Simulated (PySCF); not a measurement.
**CS: electronic excitations at several levels of theory**

How much do the electronic excitations of CS (`[C-]#[S+]`) depend on the level of theory, and what does each level cost?

Computed with PySCF 2.14.0, with density-fitted response routines of our own, on a single molecule in the gas phase. Atoms count from 0, in the outputs and in this text.

**Experimental background.**

NIST CCCBDB Release 22 (SRD 101), experimental dipoles reports, for the gas: dipole moment 1.958 D.

From Huber, Herzberg, Constants of Diatomic Molecules, NIST Chemistry WebBook, for the gas: excitation to a 3Pir 3.4295 eV; excitation to a' 3Sigma+ 3.8846 eV; excitation to d 3DeltaI 4.4231 eV; excitation to A 1Pi 4.8235 eV; excitation to A' 1Sigma+ 7.0057 eV.

The results are compared with them further down.

### Step 1. Starting geometry

2 atoms, charge 0, multiplicity 1; geometry from: MMFF94s. The atoms were then displaced at random by about 0.03 Å, so the start is not that level's minimum.

Bonds of the start (Å): C0–S1 1.88.

### Step 2. Relaxing the molecule at PBE0-D3(BJ)/def2-SVP

Job settings and geometry (Å):

```
{"job": {"xc": "PBE0", "basis": "def2-SVP", "d3": "d3bj", "grid": 1, "shake": 0.03, "kind": "geom"}, "charge": 0, "multiplicity": 1}
C      0.960400    -0.076670     0.012540
S     -0.916210    -0.013580    -0.006470
```

Command:

```
$ OMP_NUM_THREADS=1 python probes_run.py task.json out
```

The driver reads the jobs from task.json and runs them one after another.

Output:

```text
step   0  E = -435.79485893  max force = 0.161731
step   1  E = -435.84743898  max force = 0.113994
step   2  E = -435.83831518  max force = 0.236428
step   3  E = -435.86585654  max force = 0.001380
step   4  E = -435.86585801  max force = 0.000452
step   5  E = -435.86585821  max force = 0.000004
optimisation converged
```

It took 1.6 s on 1 thread of Arm Neoverse V1, shared host; peak memory 0.23 GiB.

Along the way: (the energy doesn't fall at every step)

```csv
step,energy from step 0 (eV),largest force component (eV/Å)
0,0.0000,8.3165
1,-1.4308,5.8618
2,-1.1825,12.1576
3,-1.9319,0.0710
4,-1.9320,0.0232
5,-1.9320,0.0002
```

The bond:

```csv
bond,before (Å),after (Å),change (Å)
C0–S1,1.878,1.535,-0.343
```

The end geometry stands in the next job.

```
                         at the end point           value
  point group (found at 0.08 Å tolerance)           Cinfv
rotational constants (GHz, main isotopes)  24.577, 24.577
                        dipole moment (D)            1.80
```

### Step 3. TDDFT and polarisability: PBE0/def2-SVP

Job settings and geometry (Å):

```
{"job": {"kind": "uv", "xc": "PBE0", "basis": "def2-SVP"}, "charge": 0, "multiplicity": 1}
C      0.789510    -0.029883    -0.001527
S     -0.745320    -0.060367     0.007597
```

Method: TDDFT PBE0/def2-SVP, vertical, gas phase, core orbitals frozen in the response.

Output:

```text
coarse grid: 2712 points
cycle   1  E = -435.8215901455  dE =  9.172e-02  |g| = 7.738e-02  |ddm| = 1.792e+00
cycle   2  E = -435.8224616486  dE = -8.715e-04  |g| = 4.978e-02  |ddm| = 1.718e-01
cycle   3  E = -435.8221706876  dE =  2.910e-04  |g| = 5.621e-02  |ddm| = 9.897e-02
cycle   4  E = -435.8231464168  dE = -9.757e-04  |g| = 3.366e-03  |ddm| = 5.992e-02
cycle   5  E = -435.8231500760  dE = -3.659e-06  |g| = 5.222e-04  |ddm| = 3.954e-03
final grid: 22960 points
cycle   6  E = -435.8650022334  dE =  1.479e-05  |g| = 8.890e-03  |ddm| = 1.600e-02
cycle   7  E = -435.8648739837  dE =  1.282e-04  |g| = 2.239e-02  |ddm| = 3.029e-02
cycle   8  E = -435.8650253421  dE = -1.514e-04  |g| = 5.955e-04  |ddm| = 2.225e-02
cycle   9  E = -435.8650254528  dE = -1.107e-07  |g| = 2.335e-05  |ddm| = 6.611e-04
cycle  10  E = -435.8650254530  dE = -1.697e-10  |g| = 3.342e-06  |ddm| = 3.559e-05
converged SCF energy = -435.8650254530

Static polarisability (au): isotropic 19.895, principal 13.885 13.885 31.914

Singlet excitations
state   eV       nm        f      main configurations
  1   4.9133    252.3   0.01189   H->L 0.99
  2   4.9133    252.3   0.01189   H->L+1 0.99
  3   5.5568    223.1   0.00000   H-1->L 0.45, H-2->L+1 0.45
  4   5.9612    208.0   0.00000   H-2->L 0.45, H-1->L+1 0.45
  5   5.9613    208.0   0.00000   H-2->L+1 0.45, H-1->L 0.45
  6   8.9804    138.1   0.23596   H-2->L 0.34, H-1->L+1 0.34, H->L+2 0.21
  7  11.4794    108.0   0.13229   H-3->L 0.90
  8  11.4794    108.0   0.13229   H-3->L+1 0.90
  9  12.4109     99.9   0.89287   H->L+2 0.74
 10  12.5707     98.6   0.09354   H-1->L+2 0.91

Triplet excitations (Tamm-Dancoff, eV): 3.1802 3.1802 4.3332 4.8055
```

Wall time 0.5 s (1 thread of Arm Neoverse V1, shared host); peak memory 0.23 GiB.

The orbitals next to the gap, with their largest atomic shares:

| orbital | eV | atoms |
| --- | --- | --- |
| HOMO−3 | -14.56 | S1 73 %, C0 27 % |
| HOMO−2 | -10.11 | S1 68 %, C0 32 % |
| HOMO−1 | -10.11 | S1 68 %, C0 32 % |
| HOMO | -8.81 | C0 81 %, S1 19 % |
| LUMO | -2.17 | C0 64 %, S1 36 % |
| LUMO+1 | -2.17 | C0 64 %, S1 36 % |
| LUMO+2 | 4.28 | S1 73 %, C0 27 % |

With each of the 10 states as a Gaussian band of 0.4 eV half-width at 1/e, the curve within the window shown has maxima at 252 nm (ε 960), 138 nm (ε 9,600), 108 nm (ε 11,000) L/(mol cm). Beyond the last state computed it falls off for lack of states. The curve at chosen wavelengths:

| nm | ε (L/mol/cm) |
| --- | --- |
| 100 | 39318 |
| 107 | 10491 |
| 115 | 509 |
| 122 | 2 |
| 130 | 1376 |
| 137 | 9270 |
| 145 | 3012 |
| 152 | 138 |
| 160 | 1 |
| 167 | 0 |
| 175 | 0 |
| 182 | 0 |
| 190 | 0 |
| 197 | 0 |
| 205 | 0 |
| 212 | 4 |
| 220 | 37 |
| 227 | 147 |
| 235 | 423 |
| 242 | 731 |
| 250 | 950 |
| 257 | 916 |
| 265 | 683 |
| 272 | 438 |
| 280 | 221 |
| 287 | 107 |

Ground-state properties from the same run:

| property | computed | measured |
| --- | --- | --- |
| dipole moment (D) | 1.80 | 1.96 |
| polarisability (Å³) | 2.95 | – |
| HOMO–LUMO gap (eV) | 6.65 | – |
| −ε(HOMO) (eV) | 8.81 | – |

Measured: gas; NIST CCCBDB Release 22 (SRD 101), experimental dipoles.

Measured excitation energies, for comparison:

```
     state    eV                                                      kind
    a 3Pir  3.43  Te (adiabatic, minimum to minimum, no zero-point energy)
a' 3Sigma+  3.88  Te (adiabatic, minimum to minimum, no zero-point energy)
 d 3DeltaI  4.42  Te (adiabatic, minimum to minimum, no zero-point energy)
     A 1Pi  4.82  Te (adiabatic, minimum to minimum, no zero-point energy)
A' 1Sigma+  7.01  Te (adiabatic, minimum to minimum, no zero-point energy)
```

Sources: gas; Huber, Herzberg, Constants of Diatomic Molecules, NIST Chemistry WebBook.

### Step 4. TDDFT and polarisability: PBE0/def2-TZVP

Job settings and geometry (Å):

```
{"job": {"kind": "uv", "xc": "PBE0", "basis": "def2-TZVP"}, "charge": 0, "multiplicity": 1}
C      0.789510    -0.029883    -0.001527
S     -0.745320    -0.060367     0.007597
```

Level: TDDFT PBE0/def2-TZVP, vertical, gas phase, core orbitals frozen in the response.

Output:

```text
coarse grid: 2712 points
cycle   1  E = -436.0449193801  dE =  1.072e-01  |g| = 1.247e-01  |ddm| = 1.412e+00
cycle   2  E = -436.0465564819  dE = -1.637e-03  |g| = 6.040e-02  |ddm| = 1.446e-01
cycle   3  E = -436.0461575592  dE =  3.989e-04  |g| = 6.836e-02  |ddm| = 7.757e-02
cycle   4  E = -436.0474792124  dE = -1.322e-03  |g| = 1.083e-02  |ddm| = 5.181e-02
cycle   5  E = -436.0475090178  dE = -2.981e-05  |g| = 1.198e-03  |ddm| = 1.011e-02
cycle   6  E = -436.0475093195  dE = -3.017e-07  |g| = 1.710e-04  |ddm| = 1.193e-03
final grid: 22960 points
cycle   7  E = -436.0470747372  dE =  9.820e-06  |g| = 9.657e-03  |ddm| = 1.948e-02
cycle   8  E = -436.0469467360  dE =  1.280e-04  |g| = 2.316e-02  |ddm| = 2.181e-02
cycle   9  E = -436.0470968552  dE = -1.501e-04  |g| = 1.381e-03  |ddm| = 1.667e-02
cycle  10  E = -436.0470973990  dE = -5.437e-07  |g| = 9.751e-05  |ddm| = 1.002e-03
cycle  11  E = -436.0470974015  dE = -2.558e-09  |g| = 1.381e-05  |ddm| = 1.061e-04
cycle  12  E = -436.0470974016  dE = -5.406e-11  |g| = 1.129e-06  |ddm| = 1.550e-05
converged SCF energy = -436.0470974016

Static polarisability (au): isotropic 24.852, principal 19.089 19.089 36.379

Singlet excitations
state   eV       nm        f      main configurations
  1   4.7693    260.0   0.00695   H->L+1 0.99
  2   4.7693    260.0   0.00695   H->L 0.99
  3   5.3864    230.2   0.00000   H-1->L 0.47, H-2->L+1 0.47
  4   5.7500    215.6   0.00000   H-1->L+1 0.47, H-2->L 0.47
  5   5.7500    215.6   0.00000   H-2->L+1 0.47, H-1->L 0.47
  6   8.3687    148.2   0.13139   H-1->L+1 0.31, H-2->L 0.31, H->L+2 0.31
  7  10.3342    120.0   0.54478   H->L+2 0.50, H->L+3 0.27, H-1->L+1 0.08
  8  10.6466    116.5   0.00427   H-1->L+2 0.86
  9  10.6466    116.5   0.00427   H-2->L+2 0.86
 10  11.1081    111.6   0.66536   H->L+3 0.71, H->L+2 0.17

Triplet excitations (Tamm-Dancoff, eV): 3.1803 3.1803 4.1790 4.6253
```

Wall time 1 s (1 thread of Arm Neoverse V1, shared host); peak memory 0.26 GiB.

This run: HOMO -8.88 eV, LUMO -2.34 eV; lowest singlet 4.77 eV.

### Step 5. Ultraviolet spectrum: PBE0/aug-cc-pVDZ

Job settings and geometry (Å):

```
{"job": {"kind": "uv", "xc": "PBE0", "basis": "aug-cc-pVDZ"}, "charge": 0, "multiplicity": 1}
C      0.789510    -0.029883    -0.001527
S     -0.745320    -0.060367     0.007597
```

With the program's defaults for keys left out, this is: TDDFT PBE0/aug-cc-pVDZ, vertical, gas phase, core orbitals frozen in the response.

Output:

```text
coarse grid: 2712 points
cycle   1  E = -436.0237796785  dE =  1.208e-01  |g| = 7.917e-02  |ddm| = 2.773e+00
cycle   2  E = -436.0246256560  dE = -8.460e-04  |g| = 5.534e-02  |ddm| = 2.885e-01
cycle   3  E = -436.0244168435  dE =  2.088e-04  |g| = 5.865e-02  |ddm| = 1.679e-01
cycle   4  E = -436.0254762688  dE = -1.059e-03  |g| = 3.427e-03  |ddm| = 8.432e-02
cycle   5  E = -436.0254803056  dE = -4.037e-06  |g| = 5.679e-04  |ddm| = 6.015e-03
final grid: 22960 points
cycle   6  E = -436.0315018913  dE =  1.520e-05  |g| = 9.197e-03  |ddm| = 4.474e-02
cycle   7  E = -436.0313628705  dE =  1.390e-04  |g| = 2.335e-02  |ddm| = 4.720e-02
cycle   8  E = -436.0315267227  dE = -1.639e-04  |g| = 5.232e-04  |ddm| = 3.363e-02
cycle   9  E = -436.0315268140  dE = -9.127e-08  |g| = 2.260e-05  |ddm| = 1.047e-03
cycle  10  E = -436.0315268142  dE = -1.946e-10  |g| = 7.030e-06  |ddm| = 7.106e-05
converged SCF energy = -436.0315268142

Static polarisability (au): isotropic 27.865, principal 23.118 23.118 37.359

Singlet excitations
state   eV       nm        f      main configurations
  1   4.8717    254.5   0.00579   H->L 0.99
  2   4.8717    254.5   0.00579   H->L+1 0.99
  3   5.4672    226.8   0.00000   H-1->L 0.40, H-2->L+1 0.40, H-2->L 0.10
  4   5.8432    212.2   0.00000   H-1->L+1 0.43, H-2->L 0.43
  5   5.8433    212.2   0.00000   H-2->L+1 0.43, H-1->L 0.43
  6   8.2716    149.9   0.02500   H->L+2 0.38, H-2->L 0.18, H-1->L+1 0.18
  7   8.8408    140.2   0.00908   H->L+3 0.62, H->L+2 0.34
  8   9.0266    137.4   0.67529   H->L+3 0.28, H->L+2 0.25, H-2->L 0.13
  9   9.4239    131.6   0.05562   H->L+4 0.86, H->L+5 0.12
 10   9.4239    131.6   0.05562   H->L+5 0.86, H->L+4 0.12

Triplet excitations (Tamm-Dancoff, eV): 3.2692 3.2692 4.2670 4.7287
```

It took 0.76 s on 1 thread of Arm Neoverse V1, shared host; peak memory 0.26 GiB.

Key values: HOMO -8.96 eV, LUMO -2.34 eV; lowest singlet 4.87 eV.

### Step 6. Ultraviolet spectrum: PBE0/aug-cc-pVTZ

Job settings and geometry (Å):

```
{"job": {"kind": "uv", "xc": "PBE0", "basis": "aug-cc-pVTZ"}, "charge": 0, "multiplicity": 1}
C      0.789510    -0.029883    -0.001527
S     -0.745320    -0.060367     0.007597
```

Level: TDDFT PBE0/aug-cc-pVTZ, vertical, gas phase, core orbitals frozen in the response.

Output:

```text
coarse grid: 2712 points
cycle   1  E = -436.0439882155  dE =  1.117e-01  |g| = 1.091e-01  |ddm| = 2.548e+00
cycle   2  E = -436.0459144000  dE = -1.926e-03  |g| = 3.718e-02  |ddm| = 2.208e-01
cycle   3  E = -436.0460026872  dE = -8.829e-05  |g| = 3.202e-02  |ddm| = 6.141e-02
cycle   4  E = -436.0462620938  dE = -2.594e-04  |g| = 1.321e-02  |ddm| = 5.218e-02
cycle   5  E = -436.0463097619  dE = -4.767e-05  |g| = 9.514e-04  |ddm| = 1.737e-02
cycle   6  E = -436.0463100117  dE = -2.497e-07  |g| = 1.701e-04  |ddm| = 1.885e-03
final grid: 22960 points
cycle   7  E = -436.0508383140  dE =  1.102e-05  |g| = 9.314e-03  |ddm| = 4.097e-02
cycle   8  E = -436.0507090158  dE =  1.293e-04  |g| = 2.302e-02  |ddm| = 3.821e-02
cycle   9  E = -436.0508608716  dE = -1.519e-04  |g| = 9.637e-04  |ddm| = 2.847e-02
cycle  10  E = -436.0508611492  dE = -2.776e-07  |g| = 9.208e-05  |ddm| = 1.177e-03
cycle  11  E = -436.0508611516  dE = -2.452e-09  |g| = 9.340e-06  |ddm| = 1.455e-04
cycle  12  E = -436.0508611517  dE = -3.058e-11  |g| = 4.431e-07  |ddm| = 2.099e-05
converged SCF energy = -436.0508611517

Static polarisability (au): isotropic 28.397, principal 23.776 23.776 37.639

Singlet excitations
state   eV       nm        f      main configurations
  1   4.7907    258.8   0.00546   H->L 0.96
  2   4.7907    258.8   0.00546   H->L+1 0.96
  3   5.4062    229.3   0.00000   H-2->L 0.50, H-1->L+1 0.50
  4   5.7651    215.1   0.00000   H-1->L 0.50, H-2->L+1 0.50
  5   5.7651    215.1   0.00000   H-1->L+1 0.50, H-2->L 0.50
  6   8.1454    152.2   0.02420   H->L+2 0.26, H-2->L+1 0.21, H-1->L 0.21
  7   8.5624    144.8   0.00084   H->L+2 0.51, H->L+3 0.47
  8   8.9016    139.3   0.61645   H->L+3 0.31, H->L+2 0.20, H-2->L+1 0.15
  9   9.1857    135.0   0.04698   H->L+4 0.98
 10   9.1857    135.0   0.04698   H->L+5 0.98

Triplet excitations (Tamm-Dancoff, eV): 3.2125 3.2125 4.2028 4.6462
```

It took 1.4 s on 1 thread of Arm Neoverse V1, shared host; peak memory 0.3 GiB.

Key values: HOMO -8.93 eV, LUMO -2.37 eV; lowest singlet 4.79 eV.

### Step 7. Ultraviolet spectrum: PBE0/def2-TZVPD

Job settings and geometry (Å):

```
{"job": {"kind": "uv", "xc": "PBE0", "basis": "def2-TZVPD"}, "charge": 0, "multiplicity": 1}
C      0.789510    -0.029883    -0.001527
S     -0.745320    -0.060367     0.007597
```

Level: TDDFT PBE0/def2-TZVPD, vertical, gas phase, core orbitals frozen in the response.

Output:

```text
coarse grid: 2712 points
cycle   1  E = -436.0453112831  dE =  1.076e-01  |g| = 1.262e-01  |ddm| = 1.307e+00
cycle   2  E = -436.0469505411  dE = -1.639e-03  |g| = 6.188e-02  |ddm| = 1.444e-01
cycle   3  E = -436.0465002483  dE =  4.503e-04  |g| = 7.071e-02  |ddm| = 7.308e-02
cycle   4  E = -436.0479160904  dE = -1.416e-03  |g| = 1.048e-02  |ddm| = 4.825e-02
cycle   5  E = -436.0479440035  dE = -2.791e-05  |g| = 1.233e-03  |ddm| = 1.000e-02
cycle   6  E = -436.0479443293  dE = -3.258e-07  |g| = 1.794e-04  |ddm| = 1.271e-03
final grid: 22960 points
cycle   7  E = -436.0475103962  dE =  9.807e-06  |g| = 9.677e-03  |ddm| = 2.114e-02
cycle   8  E = -436.0473813891  dE =  1.290e-04  |g| = 2.325e-02  |ddm| = 2.015e-02
cycle   9  E = -436.0475326051  dE = -1.512e-04  |g| = 1.387e-03  |ddm| = 1.518e-02
cycle  10  E = -436.0475331532  dE = -5.482e-07  |g| = 9.933e-05  |ddm| = 9.033e-04
cycle  11  E = -436.0475331559  dE = -2.662e-09  |g| = 1.390e-05  |ddm| = 1.088e-04
cycle  12  E = -436.0475331560  dE = -5.150e-11  |g| = 1.110e-06  |ddm| = 1.518e-05
converged SCF energy = -436.0475331560

Static polarisability (au): isotropic 28.427, principal 23.820 23.820 37.640

Singlet excitations
state   eV       nm        f      main configurations
  1   4.7502    261.0   0.00517   H->L+1 0.73, H->L 0.26
  2   4.7502    261.0   0.00517   H->L 0.73, H->L+1 0.26
  3   5.3679    231.0   0.00000   H-1->L 0.47, H-2->L+1 0.47
  4   5.7265    216.5   0.00000   H-1->L+1 0.47, H-2->L 0.47
  5   5.7265    216.5   0.00000   H-2->L+1 0.47, H-1->L 0.47
  6   8.0484    154.0   0.01449   H->L+2 0.29, H->L+3 0.22, H-2->L 0.18
  7   8.5448    145.1   0.02424   H->L+3 0.71, H->L+2 0.25
  8   8.9203    139.0   0.56704   H->L+2 0.44, H-2->L 0.16, H-1->L+1 0.16
  9   9.0492    137.0   0.03679   H->L+5 0.99
 10   9.0492    137.0   0.03679   H->L+4 0.99

Triplet excitations (Tamm-Dancoff, eV): 3.1757 3.1757 4.1665 4.6105
```

Run time: 1.3 s. Hardware: 1 thread of Arm Neoverse V1, shared host; peak memory 0.3 GiB.

Key values: HOMO -8.91 eV, LUMO -2.39 eV; lowest singlet 4.75 eV.

### Step 8. Ultraviolet spectrum: PBE0/6-31+G*

Job settings and geometry (Å):

```
{"job": {"kind": "uv", "xc": "PBE0", "basis": "6-31+G*"}, "charge": 0, "multiplicity": 1}
C      0.789510    -0.029883    -0.001527
S     -0.745320    -0.060367     0.007597
```

Method: TDDFT PBE0/6-31+G*, vertical, gas phase, core orbitals frozen in the response.

Output:

```text
coarse grid: 2712 points
cycle   1  E = -436.0291645415  dE =  1.183e-01  |g| = 7.802e-02  |ddm| = 1.938e+00
cycle   2  E = -436.0297869918  dE = -6.225e-04  |g| = 5.788e-02  |ddm| = 3.706e-01
cycle   3  E = -436.0296139093  dE =  1.731e-04  |g| = 5.972e-02  |ddm| = 1.610e-01
cycle   4  E = -436.0307260366  dE = -1.112e-03  |g| = 3.082e-03  |ddm| = 9.854e-02
cycle   5  E = -436.0307290665  dE = -3.030e-06  |g| = 5.424e-04  |ddm| = 5.200e-03
final grid: 22960 points
cycle   6  E = -436.0033313587  dE =  1.755e-05  |g| = 9.615e-03  |ddm| = 1.684e-02
cycle   7  E = -436.0031738582  dE =  1.575e-04  |g| = 2.468e-02  |ddm| = 4.665e-02
cycle   8  E = -436.0033590454  dE = -1.852e-04  |g| = 4.791e-04  |ddm| = 3.619e-02
cycle   9  E = -436.0033591185  dE = -7.302e-08  |g| = 2.398e-05  |ddm| = 8.500e-04
cycle  10  E = -436.0033591187  dE = -2.099e-10  |g| = 7.656e-06  |ddm| = 5.433e-05
converged SCF energy = -436.0033591187

Static polarisability (au): isotropic 23.602, principal 16.743 16.743 37.319

Singlet excitations
state   eV       nm        f      main configurations
  1   4.9269    251.6   0.01067   H->L 0.99
  2   4.9269    251.6   0.01067   H->L+1 0.99
  3   5.5087    225.1   0.00000   H-1->L 0.46, H-2->L+1 0.46
  4   5.8984    210.2   0.00000   H-1->L+1 0.48, H-2->L 0.48
  5   5.8984    210.2   0.00000   H-2->L+1 0.48, H-1->L 0.48
  6   8.3157    149.1   0.00717   H->L+3 0.48, H-2->L 0.16, H-1->L+1 0.16
  7   8.5395    145.2   0.07128   H->L+2 0.87
  8   9.1788    135.1   0.69750   H->L+3 0.49, H-2->L 0.14, H-1->L+1 0.14
  9   9.4551    131.1   0.04870   H->L+4 0.93
 10   9.4551    131.1   0.04870   H->L+5 0.93

Triplet excitations (Tamm-Dancoff, eV): 3.2475 3.2475 4.3156 4.7818
```

Wall time 0.66 s (1 thread of Arm Neoverse V1, shared host); peak memory 0.3 GiB.

In short: HOMO -8.96 eV, LUMO -2.31 eV; lowest singlet 4.93 eV.

### Step 9. Run by run: electronic excitations

Excitations and ground-state properties, with basis size and wall time:

```
             run  lowest singlet (eV)  brightest (eV)      f  gap (eV)  α (Å³)  μ (D)  functions    time
   PBE0/def2-SVP                 4.91           12.41  0.893      6.65    2.95   1.80         32   0.5 s
  PBE0/def2-TZVP                 4.77           11.11  0.665      6.55    3.68   1.90         68     1 s
PBE0/aug-cc-pVDZ                 4.87            9.03  0.675      6.62    4.13   1.86         50  0.76 s
PBE0/aug-cc-pVTZ                 4.79            8.90  0.616      6.56    4.21   1.90         96   1.4 s
 PBE0/def2-TZVPD                 4.75            8.92  0.567      6.52    4.21   1.93         83   1.3 s
    PBE0/6-31+G*                 4.93            9.18  0.698      6.64    3.50   1.76         40  0.66 s
```

Measured dipole: 1.96 D (gas; NIST CCCBDB Release 22 (SRD 101), experimental dipoles).

### Step 10. Results

| quantity | value |
| --- | --- |
| point group | Cinfv |
| rotational constants (main isotopes) | 24.58, 24.58 GHz |
| lowest singlet (PBE0/def2-SVP) | 4.91 eV (252 nm), f = 0.012 |
| brightest single state of those computed | state 9, 12.41 eV, f = 0.893 |
| lowest triplet | 3.18 eV |
| range of the lowest singlet | 4.75 to 4.93 eV |

What this shows: Single values in the summary come from the first run of each kind that ended normally (PBE0/def2-SVP), which need not be the best level. The start was shaken at random, so part of the energy gained undoes that. The lowest computed singlet (4.91 eV, vertical) stands against 4.82 eV for the lowest singlet in the measured list, an adiabatic value that should lie below a vertical one; the two are paired by order alone, not by symmetry. The lowest singlet, at 4.91 eV, is HOMO→LUMO 0.99 and is weak; of the 10 states computed, the strongest absorption comes from state 9 at 12.41 eV. The lowest triplet lies 1.73 eV below the lowest singlet (triplets in Tamm-Dancoff, singlets in full TDDFT). States above −ε(HOMO) lie where TDDFT describes them poorly and they hang on the basis; the brightest is among them. The basis of PBE0/def2-SVP has no diffuse functions, so Rydberg states are missing and the high states are unreliable. The dipole moment, 1.80 D, compares with 1.96 D measured. For the measured dipole, PBE0/def2-TZVPD misses least (0.03 D, 1.3 s) and PBE0/6-31+G* most (0.20 D, 0.66 s); the quickest, PBE0/def2-SVP, misses by 0.16 D in 0.5 s. One molecule ranks no method: errors cancel, and vibration and temperature are missing from all runs.
